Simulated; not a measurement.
We consider chalcopyrite CdSiAs2 (structure not from a measured cell), described by r²SCAN+SOC (plane waves, PAW).

Numerical settings: plane-wave cutoff 560 eV, 8×8×8 k mesh, Fermi–Dirac smearing 0.01 eV, PAW data made under PBE.

Cell (relaxed with PBEsol):

```
CdAs2Si
1.0
   -2.93818     2.93818     5.47961
    2.93818    -2.93818     5.47961
    2.93818     2.93818    -5.47961
Cd Si As
2 2 4
Cartesian
  0.00000   2.93818   2.73980
  0.00000   0.00000   0.00000
  2.93818   0.00000   2.73980
  0.00000   0.00000   5.47961
  1.46909   4.18845  -1.36990
  1.25027   1.46909   6.84951
  1.46909  -1.25027   4.10971
  1.68791   1.46909   1.36990
```

Question: Give the computed band gap.

Answer: 
band gap: 1.11 eV

Measured, for comparison: band gap 1.55 eV (temperature not stated, not corrected to a static lattice, direct, our sources range from 1.55 to 1.60; as tabulated in Rashkeev et al. (1999), arXiv:cond-mat/9809378). Computed (rounded) less measured: band gap -0.44 eV (-0.44 eV to -0.49 eV over the range).

Note: cell and atoms aren't relaxed at this level (largest force component 0.17 eV/Å, pressure 0.8 GPa).

Computed values are for the static lattice.

It cost roughly 40 core-minutes of CPU time.
